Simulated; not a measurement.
**AlSiH (singlet): correlated methods under varied settings at distance Al2–H3 = 1.712 Å**

Aim: run AlSiH (singlet) at one geometry under a spread of methods and options, and see what each costs and gives.

Method: the settings change from run to run; program: unnamed code, Gaussian basis.

24 further runs of the same task are left out: 17 that didn't finish, 7 set aside as unsound or not needed.

### 1 What is computed

The geometry derives from a PBE0/def2-TZVP stationary point (not a proven minimum). One bond is set to the value named and the two fragments are kept rigid.

3 atoms, charge 0, spin multiplicity 1.

Atoms are counted from 1 here; the program's logs count them from 0.

Bond lengths: Si1–Al2 2.354 Å, Al2–H3 1.712 Å. Angles: Si1–Al2–H3 180.0°.

### 2 NEVPT2(2,9)/6-31G*

in.yaml reads:

```yaml
crystal:
  periodic: [false, false, false]
  atoms:
    - {symbol: Si, position_ang: [0.000000, 0.000000, 2.139869]}
    - {symbol: Al, position_ang: [0.000000, 0.000000, -0.213935]}
    - {symbol: H, position_ang: [0.000000, 0.000000, -1.925935]}
basis:
  gaussian: {orbitals: "6-31G*"}
correlation: {method: sc_nevpt2, electrons: all, active_space: {window: {electrons: 2, orbitals: 9}}}
output: {forces: true}
```

Run with:

```
> dft run in.yaml --threads 1 --pin off --events-out ev --progress --plain --max-ram 2393MiB
```

The program printed, cut to the lines that bear on the results:

```text
Functional definition: HF
  name "HF"
  cite "Fock, Z. Phys. 61, 126 (1930) doi:10.1007/BF01340294"
  parent pbe
[...]
362 factors; integrals over basis functions are off by at most 1.2e-3 eV
[...]
mean field -14456.52603695 eV, -531.2675328726 hartree, gradient 2.0e-6 eV, S^2 0.000000; 7 other end points of the search recorded, 0 dependent functions left out; unrestricted orbitals would lower it
reference -14456.52603695 eV, -531.2675328726 hartree; 14, 14 occupied and 26, 26 virtual orbitals, 362 factors
state -14457.30954455 eV, -531.2963262460 hartree
state -14457.30954455 eV, -531.2963262460 hartree; corrected -14460.10222863 eV, -531.3989554929 hartree
state -14457.26189407 eV, -531.2945751230 hartree
state -14457.26189407 eV, -531.2945751230 hartree; corrected -14460.44191925 eV, -531.4114388928 hartree
state -14457.26189407 eV, -531.2945751230 hartree; corrected -14460.44191925 eV, -531.4114388928 hartree
[...]
WARN: the results are in doubt because another end's mean lies 0.048 eV lower, and its corrected mean 0.340 eV higher
Total energy: -14460.44191925 eV, -531.4114388928 hartree
Atom 0 at     0.000000     0.000000     2.139869 Å, force     0.000000    -0.000000    -0.120446 eV/Å
Atom 1 at     0.000000     0.000000    -0.213935 Å, force    -0.000000     0.000000    -1.194581 eV/Å
Atom 2 at     0.000000     0.000000    -1.925935 Å, force    -0.000000    -0.000000     1.315027 eV/Å
Dipole moment:    -0.000000    -0.000000    -0.273718 e Å
In doubt: another end's mean lies 0.048 eV lower, and its corrected mean 0.340 eV higher
```

Wall time 7.5 s (1 thread of Arm Neoverse V2, shared host).

From the report: 27 determinants; active occupations 0.98, 0.94, 0.04, 0.03, 0.00, 0.00, 0.00, 0.00, 0.00. The program marks this result as in doubt; its last lines say why.

### 3 BCCD(T)/aug-cc-pVDZ

in.yaml reads:

```yaml
crystal:
  periodic: [false, false, false]
  atoms:
    - {symbol: Si, position_ang: [0.000000, 0.000000, 2.139869]}
    - {symbol: Al, position_ang: [0.000000, 0.000000, -0.213935]}
    - {symbol: H, position_ang: [0.000000, 0.000000, -1.925935]}
basis:
  gaussian: {orbitals: aug-cc-pVDZ}
magnetization: {spin_polarized: true, initial_magnetization: 0}
hamiltonian: {xc: {name: r2SCAN}, pseudopotentials: {relativity: none}}
correlation: {method: bccd_t, electrons: outside_noble_gas}
scf: {lower_state_search: off}
output: {forces: true}
```

Same command.

The program printed, cut to the lines that bear on the results:

```text
Functional definition: r2SCAN
  name "r2SCAN"
  cite "Furness, Kaplan, Ning, Perdew & Sun, J. Phys. Chem. Lett. 11, 8208 (2020) doi:10.1021/acs.jpclett.0c02405"
  cite "Furness, Kaplan, Ning, Perdew & Sun, J. Phys. Chem. Lett. 11, 9248 (2020) doi:10.1021/acs.jpclett.0c03077"
  parent r2scan
[...]
636 factors; integrals over basis functions are off by at most 5.9e-4 eV
[...]
mean field -14486.21019147 eV, -532.3584054307 hartree, gradient 3.1e-6 eV, S^2 1.017340; 0 other end points of the search recorded, 0 dependent functions left out
10 core orbitals not correlated: weight in the atoms' cores, before any rotation towards them, 1.000 or more for the frozen orbitals, at most 0.000 for the correlated occupied ones
reference -14458.19651552 eV, -531.3289218277 hartree; 4, 4 occupied and 49, 49 virtual orbitals, 636 factors
second order -3.51355357 eV of doubles, -0.15684733 eV of singles
cycle   1  -4.16757883 eV  change   -5.0e-1 eV  update   7.9e-2
[...]
cycle  16  -4.43876967 eV  change   -3.4e-7 eV  update   1.2e-6
perturbative correction -0.23691460 eV, -0.0087064510 hartree
[...]
Total energy: -14462.87219979 eV, -531.5007500554 hartree
Atom 0 at     0.000000     0.000000     2.139869 Å, force     0.000000     0.000000     0.365736 eV/Å
Atom 1 at     0.000000     0.000000    -0.213935 Å, force    -0.000000    -0.000000    -1.398064 eV/Å
Atom 2 at     0.000000     0.000000    -1.925935 Å, force    -0.000000     0.000000     1.032328 eV/Å
Dipole moment:    -0.000000     0.000000    -0.291532 e Å
Checks for a lower state left out: starts, cluster_reference, orbital_swaps, neighbouring_geometries, increment
```

It took 13 s on 1 thread of Arm Neoverse V2, shared host; peak memory 0.36 GiB.

From the report: ⟨S²⟩ of the determinant 1.017 (pure singlet: 0.00); correlation -4.6757 eV; largest double amplitude 0.11. The determinant is far from a pure spin state, so its energy mixes those of several spin states (harmless only where they are near-degenerate, as at dissociation).

### 4 NEVPT2(6,5)/6-31G

in.yaml reads:

```yaml
crystal:
  periodic: [false, false, false]
  atoms:
    - {symbol: Si, position_ang: [0.000000, 0.000000, 2.139869]}
    - {symbol: Al, position_ang: [0.000000, 0.000000, -0.213935]}
    - {symbol: H, position_ang: [0.000000, 0.000000, -1.925935]}
basis:
  gaussian: {orbitals: 6-31G}
correlation: {method: sc_nevpt2, electrons: valence, active_space: {window: {electrons: 6, orbitals: 5}}}
scf: {lower_state_search: off}
```

The command is unchanged.

The program printed, cut to the lines that bear on the results:

```text
Functional definition: HF
  name "HF"
  cite "Fock, Z. Phys. 61, 126 (1930) doi:10.1007/BF01340294"
  parent pbe
[...]
310 factors; integrals over basis functions are off by at most 1.4e-4 eV
[...]
mean field -14455.86769101 eV, -531.2433391056 hartree, gradient 6.7e-6 eV, S^2 0.000000; 0 other end points of the search recorded, 0 dependent functions left out
reference -14455.86769101 eV, -531.2433391056 hartree; 14, 14 occupied and 14, 14 virtual orbitals, 310 factors
state -14456.75742654 eV, -531.2760362831 hartree
state -14456.75742654 eV, -531.2760362831 hartree; corrected -14458.05544498 eV, -531.3237375809 hartree
Total energy: -14458.05544498 eV, -531.3237375809 hartree
Checks for a lower state left out: stability, starts, cluster_reference, orbital_swaps, neighbouring_geometries, increment
```

Wall time 0.3 s (1 thread of Arm Neoverse V2, shared host).

From the report: 28 determinants; active occupations 2.00, 1.95, 1.89, 0.12, 0.05.

### 5 CCSDT on RHF/6-31G*

in.yaml reads:

```yaml
crystal:
  periodic: [false, false, false]
  atoms:
    - {symbol: Si, position_ang: [0.000000, 0.000000, 2.139869]}
    - {symbol: Al, position_ang: [0.000000, 0.000000, -0.213935]}
    - {symbol: H, position_ang: [0.000000, 0.000000, -1.925935]}
basis:
  gaussian: {orbitals: "6-31G*"}
magnetization: {spin_polarized: false}
correlation: {method: ccsdt, electrons: outside_noble_gas}
output: {forces: true}
```

The command is unchanged.

The program printed, cut to the lines that bear on the results:

```text
Functional definition: HF
  name "HF"
  cite "Fock, Z. Phys. 61, 126 (1930) doi:10.1007/BF01340294"
  parent pbe
[...]
641 factors; integrals over basis functions are off by at most 1.4e-7 eV
[...]
mean field -14456.52603193 eV, -531.2675326882 hartree, gradient 3.5e-6 eV, S^2 0.000000; 7 other end points of the search recorded, 0 dependent functions left out; unrestricted orbitals would lower it
determinant -14456.52603193 eV, -531.2675326882 hartree, with singles and doubles -14460.58958030 eV, -531.4168653365 hartree
determinant -14452.09280955 eV, -531.1046147708 hartree, with singles and doubles -14456.68327232 eV, -531.2733111661 hartree
10 core orbitals not correlated: weight in the atoms' cores, before any rotation towards them, 1.000 or more for the frozen orbitals, at most 0.000 for the correlated occupied ones
reference -14456.52603193 eV, -531.2675326882 hartree; 4, 4 occupied and 26, 26 virtual orbitals, 641 factors
second order -3.14921472 eV of doubles, -0.00000000 eV of singles
cycle   1  -3.70396739 eV  change   -5.5e-1 eV  update   1.0e-1
[...]
cycle  26  -4.35279841 eV  change   -3.9e-8 eV  update   1.5e-7
WARN: these amplitudes may be one of several solutions (largest doubles amplitude 0.60, level shift 0.00 eV)
[...]
Total energy: -14460.87883034 eV, -531.4274950793 hartree
Atom 0 at     0.000000     0.000000     2.139869 Å, force    -0.000000     0.000000     0.212423 eV/Å
Atom 1 at     0.000000     0.000000    -0.213935 Å, force    -0.000000    -0.000000    -1.226756 eV/Å
Atom 2 at     0.000000     0.000000    -1.925935 Å, force     0.000000    -0.000000     1.014333 eV/Å
Dipole moment:     0.000000     0.000000    -0.182285 e Å
```

Run time: 6 s. Hardware: 1 thread of Arm Neoverse V2, shared host.

From the report: correlation -4.3528 eV; T1 0.027; largest double amplitude 0.60. The report flags that the cluster equations may have other roots.

### 6 CCSD/6-31G

in.yaml reads:

```yaml
crystal:
  periodic: [false, false, false]
  atoms:
    - {symbol: Si, position_ang: [0.000000, 0.000000, 2.139869]}
    - {symbol: Al, position_ang: [0.000000, 0.000000, -0.213935]}
    - {symbol: H, position_ang: [0.000000, 0.000000, -1.925935]}
basis:
  gaussian: {orbitals: 6-31G}
magnetization: {spin_polarized: true, initial_magnetization: 0}
hamiltonian: {xc: {name: PBE0}}
correlation: {method: ccsd, electrons: all}
scf: {lower_state_search: full}
output: {forces: true}
```

Launched as before.

The program printed, cut to the lines that bear on the results:

```text
Functional definition: PBE0
  name "PBE0"
  cite "Adamo & Barone, J. Chem. Phys. 110, 6158 (1999) doi:10.1063/1.478522"
  cite "Perdew, Burke & Ernzerhof, Phys. Rev. Lett. 77, 3865 (1996) doi:10.1103/PhysRevLett.77.3865"
  parent pbe
[...]
310 factors; integrals over basis functions are off by at most 1.4e-4 eV
[...]
mean field -14479.74723224 eV, -532.1208960596 hartree, gradient 2.2e-6 eV, S^2 1.000000; 12 other end points of the search recorded, 0 dependent functions left out
reference -14456.35902889 eV, -531.2613954396 hartree; 14, 14 occupied and 14, 14 virtual orbitals, 310 factors
second order -2.15140100 eV of doubles, -0.17663984 eV of singles
cycle   1  -2.60125896 eV  change   -2.8e-1 eV  update   7.8e-2
[...]
cycle  17  -2.88112884 eV  change   -3.5e-7 eV  update   7.3e-7
WARN: the results are in doubt because among natural orbitals full CI differs from the method by +0.326 eV
[...]
Total energy: -14459.24015773 eV, -531.3672749714 hartree
Atom 0 at     0.000000     0.000000     2.139869 Å, force    -0.000000    -0.000000     1.003245 eV/Å
Atom 1 at     0.000000     0.000000    -0.213935 Å, force    -0.000000    -0.000000    -1.701030 eV/Å
Atom 2 at     0.000000     0.000000    -1.925935 Å, force     0.000000     0.000000     0.697785 eV/Å
Dipole moment:     0.000000    -0.000000    -0.313067 e Å
In doubt: among natural orbitals full CI differs from the method by +0.326 eV
```

It took 7.5 s on 1 thread of Arm Neoverse V2, shared host.

From the report: ⟨S²⟩ of the determinant 1.000 (pure singlet: 0.00); correlation -2.8811 eV; T1 0.009; largest double amplitude 0.28. The determinant is far from a pure spin state, so its energy mixes those of several spin states (harmless only where they are near-degenerate, as at dissociation). The orbitals are Kohn-Sham ones, so correlation energy and T1 don't compare with those on Hartree-Fock orbitals. Mind the lines of doubt at the end of the log.

[end of part 1 of 2]
